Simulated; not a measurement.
HfCl4 in space group P2/c (No. 13; Hf on 2f, Cl on 4g, Cl on 4g), LDA (plane waves, PAW), all energies at zero smearing, with the estimated change up to a 700 eV cutoff added, with one set of potentials and settings (totals compare only within such a set). Cell of 10 atoms (2 Hf, 8 Cl): -39325.306 eV.

```csv
element,reference phase,E (eV/atom)
Hf,"P6_3/mmc, 2 atoms in the cell",-15477.4942
Cl,"Cmce, 4 atoms in the cell",-1044.0605
```

Formation energy per atom, worked out: (-39325.306 − 2×(-15477.4942) − 8×(-1044.0605))/10 = -1.783 eV/atom (-172 kJ per mol of atoms), at 0 K, without zero-point energy or fitted corrections.

Measured, for comparison: ΔH_f (eV/atom) -2.05 [room temperature; 298 K; as given in Amanda Wang, Ryan Kingsbury, Matthew McDermott et al., Scientific Reports (2021), doi:10.1038/s41598-021-94550-5] against -1.78. The calculation is for a static lattice.

The first step of the workflow began from a Materials Project structure, measured or hypothetical; the Crystallography Open Database files this formula in space group No. 13, but the cells were not matched. Whether it is the stable phase at ambient conditions was not checked. Symmetry was held in the LDA relaxation; phonons on a q-mesh show no instability. No spin polarisation was allowed. A crystal of weakly bound chains computed without a dispersion correction: the cell and the soft elastic constants depend strongly on that. The references are the lowest solids computed at this level, not always the standard phases (solids in place of the gases). Spin–orbit coupling is left out wherever it is not named.

Potentials: the earlier of the program's two PAW sets. The files were generated under PBE; for other functionals the program regenerates the frozen cores, and for LDA and PBEsol the local potential too.
